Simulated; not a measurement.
# AlP₂H (triplet): trial inputs and their diagnosis

3 inputs are run for AlP₂H (triplet) as typed; the log has to tell whether the result can be used and what must change.

The runs use an electronic-structure code, Gaussian basis; the settings change from run to run.

23 further runs of the same task are left out: 1 for a known fault of the program, 9 that didn't finish, 13 set aside as unsound or not needed.

## (1) The geometry

The geometry is a PBE0/def2-TZVP stationary point (not a proven minimum).

4 atoms, charge 0, spin multiplicity 3.

Atoms are counted from 1 here; the program's logs count them from 0.

Bond lengths: P1–Al2 2.241 Å, Al2–P3 2.191 Å, P3–H4 1.438 Å. Angles: P1–Al2–P3 179.9°, Al2–P3–H4 82.1°.

## (2) Input 1

in.yaml reads:

```yaml
crystal:
  periodic: [false, false, false]
  atoms:
    - {symbol: P, position_ang: [0.299985, -0.298696, 0.492088]}
    - {symbol: Al, position_ang: [-0.000015, -0.348696, 0.492088]}
    - {symbol: P, position_ang: [0.000008, -0.387284, -1.698244]}
    - {symbol: H, position_ang: [0.000000, 1.040227, -1.526924]}
basis:
  gaussian: {orbitals: "6-31G*"}
magnetization: {spin_polarized: true, initial_magnetization: 2}
hamiltonian: {xc: hf}
accuracy: high
output: {forces: true, orbitals: {seedname: orbitals}}
```

Run with:

```bash
> dft run in.yaml --threads 1 --pin off --events-out ev --progress --plain --max-ram 2393MiB
```

Output:

```text
Functional definition: HF
  name "HF"
  cite "Fock, Z. Phys. 61, 126 (1930) doi:10.1007/BF01340294"
  parent pbe
  exchange = exact_x
  correlation = 0
1038 factors; integrals over basis functions are off by at most 4.1e-9 eV
mean field evaluation 1: about -23133.4618 eV, gradient 6.4e1 eV
mean field evaluation 2: about -23134.8284 eV, gradient 6.4e1 eV
mean field evaluation 4: about -23142.5392 eV, gradient 3.6e0 eV
mean field evaluation 8: about -23142.6871 eV, gradient 3.3e-1 eV
mean field evaluation 16: about -23142.7007 eV, gradient 7.1e-5 eV
mean field evaluation 32: about -23142.6226 eV, gradient 2.2e-1 eV
mean field evaluation 64: about -23142.6701 eV, gradient 2.3e-1 eV
mean field evaluation 96: about -23142.5649 eV, gradient 1.3e0 eV
mean field evaluation 128: about -23141.4684 eV, gradient 8.4e-1 eV
mean field evaluation 160: about -23142.7004 eV, gradient 2.0e-2 eV
mean field evaluation 192: about -23130.3061 eV, gradient 1.9e1 eV
mean field -23142.70066372 eV, -850.4785627059 hartree, gradient 2.2e-8 eV, S^2 2.035308; 3 other end points of the search recorded, 0 dependent functions left out
the calculation of the forces begins
reference -23142.70066372 eV, -850.4785627059 hartree; 23, 21 occupied and 36, 38 virtual orbitals, 1038 factors
Total energy: -23142.70066372 eV, -850.4785627059 hartree
Atom 0 at     0.299985    -0.298696     0.492088 Å, force 14293.986856  2383.764621    11.980356 eV/Å
Atom 1 at    -0.000015    -0.348696     0.492088 Å, force -14292.366143 -2383.325525    -7.557502 eV/Å
Atom 2 at     0.000008    -0.387284    -1.698244 Å, force    -1.878152    -0.060329    -4.511953 eV/Å
Atom 3 at     0.000000     1.040227    -1.526924 Å, force     0.257439    -0.378767     0.089098 eV/Å
Dipole moment:     0.049013     0.072825     1.054898 e Å
```

Run time: 5.5 s. Hardware: 1 thread of Arm Neoverse V1, shared host.

**Diagnosis.** The run converged, which proves nothing about the input. One atom lies on top of another. The shortest distance is 0.30 Å, against 1.44 Å in the geometry of step 1. Its energy belongs to another geometry. To mend it, restore its position.

## (3) Input 2

in.yaml reads:

```yaml
crystal:
  periodic: [false, false, false]
  atoms:
    - {symbol: P, position_ang: [0.000007, -0.304246, 2.733079]}
    - {symbol: Al, position_ang: [-0.000015, -0.348696, 0.492088]}
    - {symbol: P, position_ang: [0.000008, -0.387284, -1.698244]}
    - {symbol: H, position_ang: [0.000000, 1.040227, -1.526924]}
basis:
  gaussian: {orbitals: STO-3G, point_charges: [{charge: -1.00, position_ang: [3.796, 0.966, -0.982]}]}
magnetization: {spin_polarized: false, initial_magnetization: 2}
correlation: {method: sc_nevpt2, electrons: outside_noble_gas, active_space: {window: {electrons: 4, orbitals: 4}, states: [{multiplicity: 3, irrep: 12, weights: [1]}]}}
```

Same command.

Output:

```text
Functional definition: HF
  name "HF"
  cite "Fock, Z. Phys. 61, 126 (1930) doi:10.1007/BF01340294"
  parent pbe
  exchange = exact_x
  correlation = 0
475 factors; integrals over basis functions are off by at most 2.7e-8 eV
mean field evaluation 1: about -24848.9639 eV, gradient 2.2e1 eV
mean field evaluation 2: about -24848.9737 eV, gradient 2.2e1 eV
mean field evaluation 4: about -24850.4856 eV, gradient 1.3e1 eV
mean field evaluation 8: about -24851.8383 eV, gradient 5.8e-1 eV
mean field evaluation 16: about -24851.8538 eV, gradient 2.4e-6 eV
mean field evaluation 32: about -24852.2616 eV, gradient 1.4e-5 eV
mean field evaluation 64: about -24851.8078 eV, gradient 2.2e-1 eV
mean field -24852.26159308 eV, -913.3037680778 hartree, gradient 2.1e-6 eV, S^2 2.000000; 12 other end points of the search recorded, 0 dependent functions left out
reference -24852.26159308 eV, -913.3037680778 hartree; 23, 21 occupied and 5, 7 virtual orbitals, 475 factors
Error: the irrep 12 is not accepted for these orbitals, which take A, or 1 to 1
```

Wall time 0.84 s (1 thread of Arm Neoverse V1, shared host).

**Diagnosis.** The run stopped with an error. The symmetry label isn't in the molecule's group. To mend it, name an irrep that the log lists.

## (4) Input 3

in.yaml reads:

```yaml
crystal:
  periodic: [false, false, false]
  atoms:
    - {symbol: P, position_ang: [0.000007, -0.304246, 2.733079]}
    - {symbol: Al, position_ang: [-0.000015, -0.348696, 0.492088]}
    - {symbol: P, position_ang: [0.000008, -0.387284, -1.698244]}
    - {symbol: H, position_ang: [0.000000, 1.040227, -1.526924]}
basis:
  gaussian: {orbitals: cc-pVDZ}
correlation: {active_space: {window: {electrons: 4, orbitals: 4}}}
scf: {lower_state_search: off}
magnetization: {spin_polarized: true, initial_magnetization: 2}
```

The command is unchanged.

Output:

```text
Error: invalid value for `correlation.active_space`: it starts from restricted Hartree–Fock orbitals; set hamiltonian.xc: hf without magnetization.spin_polarized
```

Run time: 0.03 s. Hardware: 1 thread of Arm Neoverse V1, shared host.

Diagnosis: The run was refused. An active space is asked on unrestricted orbitals. To mend it, drop spin_polarized: true.

## (5) Summary

```csv
input,level,ended,cause,time
1,HF/6-31G*,converged,one atom lies on top of another,5.5 s
2,"NEVPT2(4,4)/STO-3G",stopped by an error,the symmetry label isn't in the molecule's group,0.84 s
3,"CASSCF(4,4)/cc-pVDZ",refused,an active space is asked on unrestricted orbitals,0.03 s
```

1 converged, 1 stopped by an error, 1 refused. The input that converges on a wrong geometry or spin is the dangerous one: no error points at it, so geometry and ⟨S²⟩ have to be checked.
